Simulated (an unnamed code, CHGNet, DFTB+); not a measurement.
How well does each level of theory give the volume per atom of rhombohedral A7 As?

Reference value: 21.23 Å³/atom (measured, copied from a table, unchecked, extrapolated to 0 K and zero-point effects removed; as tabulated in Lejaeghere et al. (2013), arXiv:1204.2733).

```
level (code)              value (Å³/atom)  error (%)
------------------------  ---------------  ---------
GFN1-xTB as cut by DFTB+            19.36       -8.8
CHGNet 0.3.0                        31.72        +49
LDA (unnamed code)                        20.38       -4.0
PBE (unnamed code)                        22.79       +7.3
PBEsol (unnamed code)                     20.87       -1.7
PBE-D3(BJ) (unnamed code)                 20.88       -1.6
PBE-D4 (unnamed code)                     20.88       -1.6
rVV10 (unnamed code)                      23.82      +12.2
r²SCAN (unnamed code)                     28.45        +34
r²SCAN-D4 (unnamed code)                  22.04       +3.8
HSE06 (unnamed code)                      31.53        +49
```

Leaving aside CHGNet 0.3.0 (doubt noted below): Once the reference is moved by up to 2.0 % (a margin picked here for doubts on the reference and the settings) and values within 0.3 % count as equal, the nearest can be PBE-D3(BJ) (-1.6 %), PBE-D4 (-1.6 %), PBEsol (-1.7 %) or r²SCAN-D4 (+3.8 %). Farthest off among them: HSE06 (+49 %).

GFN1-xTB as cut by DFTB+: the method was fitted mainly to molecules. GFN1-xTB as cut by DFTB+: codes differ in how they cut the long-range tail of xTB's charge interaction in a crystal, so the value belongs to this code. CHGNet 0.3.0: the layers lie much farther apart than under PBE, perhaps in another minimum of the same group. CHGNet 0.3.0: the cell moved over 20 % in volume from its start. LDA: LDA has no dispersion term either, though it tends to give short spacings of layers, chains or molecules. PBE, rVV10, r²SCAN, HSE06: for a layered or molecular solid the relaxed cell lies over 5 % above the published volume, where the minimum can be shallow. PBE, PBEsol, r²SCAN, HSE06: the cell comes from a level without a dispersion term, which matters for the spacing of layers, chains or molecules. r²SCAN, HSE06: the layers have moved far apart (c is 15.3 and 17.2 Å, against 10.9 Å under PBE) and the cell has a gap (0.63 and 1.86 eV on the k mesh), where real As is a semimetal, so these volumes belong to another electronic state. HSE06: exact exchange on metals is sensitive to the k mesh and can open a false gap. PBE-D4: the run kept PBE-D3(BJ)'s cell, where its remaining stress was small, so the two equal volumes aren't independent results. Cutoffs and k meshes differ between the levels. The unnamed code's density-functional and Hartree–Fock values are scalar-relativistic unless marked +SOC, with PAW data made under PBE.

Machine-learned potentials (CHGNet 0.3.0) are trained on DFT data: a solid inside that data is no test of them.

Differences are worked out from the printed values.

The unnamed code is a first-principles code.
